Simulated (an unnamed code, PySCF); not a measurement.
Caution: the restricted solution is unstable towards spin-unrestricted or complex orbitals, so a lower solution exists and this singlet may not be the ground state. This singlet lies 0.40 eV below the relaxed triplet at the level frozen-core CCSD(T)/cc-pVTZ // B3LYP-D3(BJ)/def2-TZVP (unnamed code); Hartree–Fock, which lacks correlation, gives the other order.

B3LYP has the VWN-RPA correlation part, as in Gaussian. 

Level of theory: B3LYP-D3(BJ)/def2-TZVP (PySCF).

```python
import json, numpy as np
from pyscf import gto, dft
from fastk import lowrank_exchange
atoms = """
C     -0.460011     0.057043     0.001538
C      0.739056    -0.777951     0.220056
Cl     2.165818     0.106986    -0.137579
H     -1.103894    -0.509540    -0.684000
H     -1.013873     0.039937     0.949826
H     -0.327098     1.083526    -0.349842
"""
def scf(charge, spin, dm0=None):
    mol = gto.M(atom=atoms, basis='def2-tzvp', ecp={}, charge=charge, spin=spin, verbose=4, max_memory=1680)
    mf = dft.KS(mol, xc='b3lyp').density_fit(auxbasis="def2-universal-jkfit")
    mf.disp = 'd3bj'
    mf.grids.level = 3
    mf.conv_tol = 1e-8
    mf.max_cycle = 60
    mf.kernel(dm0)
    if not mf.converged:
        mf = mf.newton().run(mf.mo_coeff, mf.mo_occ).undo_soscf()
    return mf
mf = scf(0, 0)
lowrank_exchange(mf)  # same exchange matrices as the stock routine, built faster for response steps
e, occ = np.ravel(mf.mo_energy), np.ravel(mf.mo_occ)
ev = 27.211386245988
occupied, empty = np.sort(e[occ > 0]) * ev, np.sort(e[occ == 0]) * ev
print("highest occupied levels (eV):", np.round(occupied[-6:], 3))
print("lowest empty levels (eV):", np.round(empty[:6], 3))
res = dict(converged=bool(mf.converged), energy=mf.e_tot, dispersion=float(mf.get_dispersion()) if mf.do_disp() else 0.0, nlc=bool(mf.do_nlc()), nao=mf.mol.nao, cycles=mf.cycles,
           occupied=occupied[-8:].tolist(), empty=empty[:8].tolist(), dipole=mf.dip_moment().tolist(), s2=float(mf.spin_square()[0]),
           mulliken=mf.mulliken_pop(verbose=3)[1].tolist(), meta_lowdin=mf.mulliken_meta(verbose=3)[1].tolist())
mf.grids = dft.gen_grid.Grids(mf.mol).set(level=1).build()  # coarser grid for the response steps
res["stable_to_uks"] = bool(mf.stability(internal=False, external=True, return_status=True)[3])
json.dump(res, open("result.json", "w"))
```

Output (fastk is a local helper that only speeds up exchange builds; the second block of atomic charges is the meta-Löwdin one):

```
nuclear repulsion = 87.6363083866268
number of shells = 47
number of NR pGTOs = 179
number of NR cGTOs = 117
basis = def2-tzvp
ecp = {}

******** <class 'pyscf.df.df_jk.DFRKS'> ********
method = DFRKS
initial guess = minao
damping factor = 0
level_shift factor = 0
DIIS = <class 'pyscf.scf.diis.CDIIS'>
diis_start_cycle = 1
diis_space = 8
diis_damp = 0
SCF conv_tol = 1e-08
SCF conv_tol_grad = None
SCF max_cycles = 60
direct_scf = False
XC library pyscf.dft.libxc version 7.1.2
    S. Lehtola, C. Steigemann, M. J. T. Oliveira, and M. A. L. Marques,  SoftwareX 7, 1–5 (2018)
XC functionals = b3lyp
    P. J. Stephens, F. J. Devlin, C. F. Chabalowski, and M. J. Frisch,  J. Phys. Chem. 98, 11623 (1994)
radial grids:
    Treutler-Ahlrichs [JCP 102, 346 (1995); DOI:10.1063/1.469408] (M4) radial grids

becke partition: Becke, JCP 88, 2547 (1988); DOI:10.1063/1.454033
grids dens level: 3
symmetrized grids: False
small_rho_cutoff = 0
Initial guess from minao.
tot grids = 76544
******** <class 'pyscf.df.df.DF'> ********
auxbasis = def2-universal-jkfit
Calc dispersion correction with DFTD3.
Parameters: xc=b3lyp, version=d3bj, atm=False
init E= -538.302177068171
  HOMO = -0.240607046103975  LUMO = -0.138269106730259  gap/eV = 2.78476
cycle= 1 E= -538.143532274781  delta_E= 0.159  |g|= 0.307  |ddm|= 1.89
  HOMO = -0.232622613834991  LUMO = -0.110591879183264  gap/eV = 3.32063
cycle= 2 E= -538.133812002236  delta_E= 0.00972  |g|= 0.37  |ddm|= 0.519
  HOMO = -0.222275701715528  LUMO = -0.0938589645950358  gap/eV = 3.49440
cycle= 3 E= -538.164889083165  delta_E= -0.0311  |g|= 0.0781  |ddm|= 0.308
  HOMO = -0.237209848439118  LUMO = -0.106132060495952  gap/eV = 3.56681
cycle= 4 E= -538.166242235455  delta_E= -0.00135  |g|= 0.0336  |ddm|= 0.138
  HOMO = -0.235474388340457  LUMO = -0.103154435877354  gap/eV = 3.60061
cycle= 5 E= -538.166545921717  delta_E= -0.000304  |g|= 0.00574  |ddm|= 0.0286
  HOMO = -0.234731024846937  LUMO = -0.102526438087594  gap/eV = 3.59747
cycle= 6 E= -538.166554732997  delta_E= -8.81e-06  |g|= 0.00155  |ddm|= 0.00924
  HOMO = -0.234910205883065  LUMO = -0.102688976870759  gap/eV = 3.59792
cycle= 7 E= -538.166555265314  delta_E= -5.32e-07  |g|= 0.000224  |ddm|= 0.00201
  HOMO = -0.234901714880511  LUMO = -0.102676308080383  gap/eV = 3.59804
cycle= 8 E= -538.166555278088  delta_E= -1.28e-08  |g|= 7.61e-05  |ddm|= 0.000279
  HOMO = -0.234907997269879  LUMO = -0.102681421717815  gap/eV = 3.59807
cycle= 9 E= -538.16655527974  delta_E= -1.65e-09  |g|= 1.23e-05  |ddm|= 0.000127
  HOMO = -0.234907506437693  LUMO = -0.102680712489267  gap/eV = 3.59807
Extra cycle  E= -538.16655527974  delta_E=    0  |g|= 1.33e-05  |ddm|= 2.88e-05
converged SCF energy = -538.16655527974
highest occupied levels (eV): [-12.652 -12.2   -11.571  -9.933  -9.309  -6.392]
lowest empty levels (eV): [-2.794  0.933  1.169  2.557  2.766  3.46 ]
Calc dispersion correction with DFTD3.
Parameters: xc=b3lyp, version=d3bj, atm=False
Dipole moment(X, Y, Z, Debye): -1.49893,  1.50676, -0.42121
 ** Mulliken atomic charges  **
charge of    0C =     -0.22448
charge of    1C =     -0.14237
charge of    2Cl =     -0.01241
charge of    3H =      0.14080
charge of    4H =      0.14082
charge of    5H =      0.09763
 ** Mulliken atomic charges  **
charge of    0C =     -0.34541
charge of    1C =     -0.13184
charge of    2Cl =      0.05154
charge of    3H =      0.15967
charge of    4H =      0.16023
charge of    5H =      0.10580
tot grids = 24096
rhf_real2complex: lowest eigs of H = [0.05804177 0.18018569 0.20780867]
<class 'pyscf.df.df_jk.DFRKS'> wavefunction is stable in the real -> complex stability analysis
rhf_external: lowest eigs of H = [-0.00625287  0.15749309  0.16110018]
<class 'pyscf.df.df_jk.DFRKS'> wavefunction has an RHF/RKS -> UHF/UKS instability
```

Cost: about 16 core-seconds (a rough figure).
